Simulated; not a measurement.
For zinc-blende AlSb, r²SCAN (PAW) gives:

```
Quantity                     Result
-------------------------  --------
elastic constant C11       86.1 GPa
elastic constant C44       41.2 GPa
polycrystal shear modulus  32.5 GPa
```

What does r²SCANh (plane waves, PAW) give for the same quantities?


- elastic constant C11: 89.0 GPa (grows by 3.4 %)
- elastic constant C44: 42.5 GPa (increases by 3.2 %)
- Voigt–Reuss–Hill shear modulus: 33.5 GPa (grows by 3.1 %)

For comparison: elastic constant C11 87.7 GPa (measured, temperature not stated, no zero-point or thermal correction; as tabulated in Oses et al. (2018), arXiv:1811.08464); elastic constant C44 40.8 GPa (measured, temperature not stated, no zero-point or thermal correction; as tabulated in Oses et al. (2018), arXiv:1811.08464).

Changes are worked out from the printed values.

Unless a cell is named, each level is at its own relaxed cell (r²SCAN 29.46, r²SCANh 29.27 Å³/atom).

The program's density-functional and Hartree–Fock values are scalar-relativistic unless marked +SOC, with PAW data made under PBE.
